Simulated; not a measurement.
For crystalline benzene C₆H₆ (Pbca), PBE (plane waves, PAW) gives, with the formation enthalpy taken from static-lattice energies against graphite and H₂ gas, without zero-point or thermal terms:

equilibrium volume per atom: 13.53 Å³/atom
formation enthalpy: -0.039 eV/atom

Q: What does r²SCAN (plane waves, PAW) give for the same quantities?

A: 
- equilibrium volume per atom: 10.12 Å³/atom (shrinks by 25 %)
- formation enthalpy: -0.029 eV/atom (moves by +0.010 eV/atom)

For comparison: equilibrium volume per atom 9.88 Å³/atom (measured, temperature not stated, no zero-point or thermal correction, from a published cell, pressure not stated; as tabulated in Pia et al. (2024), arXiv:2402.13059).

Changes are worked out from the printed values.

Unless a cell is named, each level is at its own relaxed cell. PBE's cell is poorly determined: the relaxation behind the volume ended at 8.47 × 8.64 × 8.87 Å, the one behind the formation enthalpy at 7.57 × 8.12 × 10.18 Å. Zero-point and thermal terms matter for the sign of the formation enthalpy, which is positive in experiment.

Caveats: the cell comes from a level without a dispersion term, which matters for the spacing of layers, chains or molecules (PBE, r²SCAN). The program's density-functional and Hartree–Fock values are scalar-relativistic unless marked +SOC, with PAW data made under PBE.
